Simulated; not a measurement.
# SiPHCl (quartet): correlated methods under varied settings, part 2 of 2

Gaussian basis; the settings change from run to run. The steps go on from the part before.

**9. MRCISD+Q(relaxed)(7,5)/STO-3G**

in.yaml reads:

```yaml
crystal:
  periodic: [false, false, false]
  atoms:
    - {symbol: Cl, position_ang: [0.017539, -0.372733, 1.703409]}
    - {symbol: Si, position_ang: [0.019119, 0.850411, 0.036379]}
    - {symbol: P, position_ang: [-0.080618, -0.331858, -1.912861]}
    - {symbol: H, position_ang: [1.327734, -0.387755, -2.147109]}
basis:
  gaussian: {orbitals: STO-3G}
magnetization: {spin_polarized: false, initial_magnetization: 3}
correlation: {method: fic_mrcisd_q_relaxed, electrons: outside_noble_gas, active_space: {window: {electrons: 7, orbitals: 5}, states: [{multiplicity: 4, weights: [0.5, 1]}], root: 0}}
```

On the command line:

```sh
$ dft run in.yaml --threads 1 --pin off --events-out ev --progress --plain --max-ram 2393MiB
```

What it wrote:

```text
Functional definition: HF
  name "HF"
  cite "Fock, Z. Phys. 61, 126 (1930) doi:10.1007/BF01340294"
  parent pbe
  exchange = exact_x
  correlation = 0
489 factors; integrals over basis functions are off by at most 3.2e-8 eV
mean field evaluation 1: about -29322.8978 eV, gradient 8.7e0 eV
mean field evaluation 2: about -29322.9328 eV, gradient 8.6e0 eV
mean field evaluation 4: about -29323.7329 eV, gradient 1.1e0 eV
mean field evaluation 8: about -29323.8141 eV, gradient 1.1e-4 eV
mean field -29323.81353505 eV, -1077.6302710183 hartree, gradient 2.6e-6 eV, S^2 3.750000; 0 other end points of the search recorded, 0 dependent functions left out
reference -29323.81353505 eV, -1077.6302710183 hartree; 25, 22 occupied and 3, 6 virtual orbitals, 489 factors
state -29323.78558746 eV, -1077.6292439634 hartree
state -29320.28678613 eV, -1077.5006653860 hartree
contracted CI cycle   1: correlation 0.00000000 eV, 0.0000000000 hartree, residual 7.33e0 eV
contracted CI cycle   2: correlation -1.57461673 eV, -0.0578660973 hartree, residual 1.92e0 eV
contracted CI cycle   3: correlation -1.69745121 eV, -0.0623801814 hartree, residual 7.26e-1 eV
contracted CI cycle   4: correlation -1.71457617 eV, -0.0630095120 hartree, residual 2.52e-1 eV
contracted CI cycle   5: correlation -1.71686554 eV, -0.0630936450 hartree, residual 8.35e-2 eV
contracted CI cycle   6: correlation -1.71713744 eV, -0.0631036369 hartree, residual 3.00e-2 eV
contracted CI cycle   7: correlation -1.71717055 eV, -0.0631048538 hartree, residual 1.19e-2 eV
contracted CI cycle   8: correlation -1.71717568 eV, -0.0631050423 hartree, residual 4.82e-3 eV
contracted CI cycle   9: correlation -1.71717648 eV, -0.0631050716 hartree, residual 1.59e-3 eV
state -29323.78558746 eV, -1077.6292439634 hartree; corrected -29325.61561299 eV, -1077.6964961611 hartree
contracted CI cycle   1: correlation 0.00000000 eV, 0.0000000000 hartree, residual 7.25e0 eV
contracted CI cycle   2: correlation -1.58968701 eV, -0.0584199200 hartree, residual 1.89e0 eV
contracted CI cycle   3: correlation -1.73614769 eV, -0.0638022509 hartree, residual 1.06e0 eV
contracted CI cycle   4: correlation -1.78573470 eV, -0.0656245399 hartree, residual 5.67e-1 eV
contracted CI cycle   5: correlation -1.80449268 eV, -0.0663138830 hartree, residual 4.70e-1 eV
contracted CI cycle   6: correlation -1.81690773 eV, -0.0667701277 hartree, residual 3.35e-1 eV
contracted CI cycle   7: correlation -1.81412278 eV, -0.0666677826 hartree, residual 1.53e-1 eV
contracted CI cycle   8: correlation -1.81484459 eV, -0.0666943086 hartree, residual 9.20e-2 eV
contracted CI cycle   9: correlation -1.81511907 eV, -0.0667043956 hartree, residual 3.16e-2 eV
contracted CI cycle  10: correlation -1.81516698 eV, -0.0667061563 hartree, residual 1.48e-2 eV
contracted CI cycle  11: correlation -1.81517711 eV, -0.0667065284 hartree, residual 6.91e-3 eV
contracted CI cycle  12: correlation -1.81517946 eV, -0.0667066148 hartree, residual 3.98e-3 eV
contracted CI cycle  13: correlation -1.81518018 eV, -0.0667066414 hartree, residual 2.43e-3 eV
contracted CI cycle  14: correlation -1.81518055 eV, -0.0667066547 hartree, residual 2.07e-3 eV
contracted CI cycle  15: correlation -1.81518058 eV, -0.0667066559 hartree, residual 1.07e-3 eV
state -29320.28678613 eV, -1077.5006653860 hartree; corrected -29322.26802439 eV, -1077.5734745493 hartree
Total energy: -29325.61561299 eV, -1077.6964961611 hartree
```

Wall time 0.87 s (1 thread of Arm Neoverse V2, shared host).

From the report: 10 determinants; active occupations (of the averaged states) 1.99, 1.66, 1.34, 1.01, 1.00.

**10. CISDTQ/STO-3G**

Changes to in.yaml since step 9:

```diff
@@ -10,2 +10,2 @@
 magnetization: {spin_polarized: false, initial_magnetization: 3}
-correlation: {method: fic_mrcisd_q_relaxed, electrons: outside_noble_gas, active_space: {window: {electrons: 7, orbitals: 5}, states: [{multiplicity: 4, weights: [0.5, 1]}], root: 0}}
+correlation: {active_space: {ras: {orbitals: [7, 3, 3], electrons: 17, max_holes: 4, max_particles: 4}, fixed_orbitals: true}}
```

The command is unchanged.

What it wrote:

```text
Functional definition: HF
  name "HF"
  cite "Fock, Z. Phys. 61, 126 (1930) doi:10.1007/BF01340294"
  parent pbe
  exchange = exact_x
  correlation = 0
298 factors; integrals over basis functions are off by at most 3.4e-5 eV
mean field evaluation 1: about -29322.8991 eV, gradient 8.7e0 eV
mean field evaluation 2: about -29322.9323 eV, gradient 8.6e0 eV
mean field evaluation 4: about -29323.7329 eV, gradient 1.1e0 eV
mean field evaluation 8: about -29323.8139 eV, gradient 1.1e-4 eV
mean field -29323.81343042 eV, -1077.6302671732 hartree, gradient 7.5e-6 eV, S^2 3.750000; 0 other end points of the search recorded, 0 dependent functions left out
reference -29323.81343042 eV, -1077.6302671732 hartree; 25, 22 occupied and 3, 6 virtual orbitals, 298 factors
state -29325.60541206 eV, -1077.6961212841 hartree
Total energy: -29325.60541206 eV, -1077.6961212841 hartree
```

It took 0.9 s on 1 thread of Arm Neoverse V2, shared host.

From the report: 172,423 determinants.

**11. The runs in one table**

Where basis and cores are those of an earlier UCCSDT(Q)/cc-pVDZ run (-29662.1641 eV), and the state is the same kind, the miss against it is given.

| level | correlated | functions | energy (eV) | from UCCSDT(Q) (meV) | time |
| --- | --- | --- | --- | --- | --- |
| BCCD on UHF/cc-pVDZ (beside a point charge) | outside noble gas | 59 | -29661.8594 |  | 6 s |
| MP2 on UHF/cc-pVDZ | outside noble gas | 59 | -29660.6743 | 1489.8 | 0.69 s |
| CISDT/STO-3G | valence | 28 | -29325.5892 |  | 0.66 s |
| BCCD/6-31G* (beside a point charge, on r2SCAN orbitals) | outside noble gas | 59 | -29659.3827 |  | 15 s |
| CISD/def2-mTZVP (relativity set) | valence | 69 | -29729.2274 |  | 57 s |
| CISD/cc-pVDZ | outside noble gas | 59 | -29660.7778 | 1386.3 | 30 s |
| CCSD(T)/cc-pVDZ (on PBE0 orbitals) | outside noble gas | 59 | -29662.0024 | 161.7 | 4.1 s |
| MRCISD+Q(relaxed)(7,5)/STO-3G (lowest root of an average) | outside noble gas | 28 | -29325.6156 |  | 0.87 s |
| CISDTQ/STO-3G | outside noble gas | 28 | -29325.6054 |  | 0.9 s |

**12. Outcome**

What follows sums up all 2 parts.

```
quantity                                   value
    runs                                       9
quickest                    CISDT/STO-3G, 0.66 s
 slowest  CISD/def2-mTZVP (relativity set), 57 s
```

What this shows: Total energies in different bases, with other cores or another treatment of relativity can't be set against each other. CISD/def2-mTZVP (relativity set) took 86 times as long as CISDT/STO-3G; the jobs differ in more than the method. Among the correlated runs with a miss given, it spans +162 to +1490 meV. Cores frozen from Kohn-Sham orbitals shift the total energy.
